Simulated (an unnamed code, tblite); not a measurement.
How well does each level of theory give the band gap of 1T (CdI2-type) ZrSe2?

Reference value: 1.18 eV (measured, temperature not stated, not corrected to a static lattice, fundamental, indirect, our sources range from 0.90 to 1.20; as tabulated in Rybak et al. (2022), arXiv:2210.12074).

```tsv
level (code)	value (eV)	cell (Å³/atom)	difference (eV)
GFN1-xTB (tblite)	0.00	24.43	-1.18
GFN2-xTB (tblite)	0.58	27.06	-0.60
LDA+SOC (unnamed code)	0.02 (indirect)	25.14	-1.16
PBE+SOC (unnamed code)	0.11 (indirect)	25.14	-1.07
PBEsol+SOC (unnamed code)	0.05 (indirect)	25.14	-1.13
HSE06+SOC (unnamed code)	0.73 (indirect)	25.14	-0.45
```

Leaving aside GFN1-xTB (doubt noted below), GFN2-xTB (doubt noted below): Closest of the ranked levels: HSE06+SOC (-0.45 eV). Once the reference is moved by up to 0.28 eV (a margin picked here for doubts on the reference and the settings, and for temperature and zero-point motion) and values within 0.03 eV count as equal, the farthest can be LDA+SOC (-1.16 eV) or PBEsol+SOC (-1.13 eV). All 4 levels lie below the reference.

Density-functional gaps are differences of (generalised) Kohn–Sham levels of a static lattice; semilocal ones lie below quasiparticle gaps as a rule. Measured gaps hold zero-point and thermal shifts unless a correction is named. Levels without +SOC have no spin–orbit coupling; where heavier elements are present it shifts gaps, mostly down, and can invert bands. A gap of zero means that the bands touch or overlap; how far they overlap is not shown.  GFN1-xTB, GFN2-xTB: the gap is read on the k mesh or supercell of the run alone and can be too large. GFN1-xTB, GFN2-xTB: the method was fitted mainly to molecules. Values are at the measured cell (atoms relaxed with PBEsol); GFN1-xTB at the level's own equilibrium cell; GFN2-xTB at the level's own relaxed cell. Cutoffs and k meshes differ between the levels. The unnamed code's density-functional and Hartree–Fock values are scalar-relativistic unless marked +SOC, with PAW data made under PBE.

Differences are worked out from the printed values.

The unnamed code is a program for electronic structure.
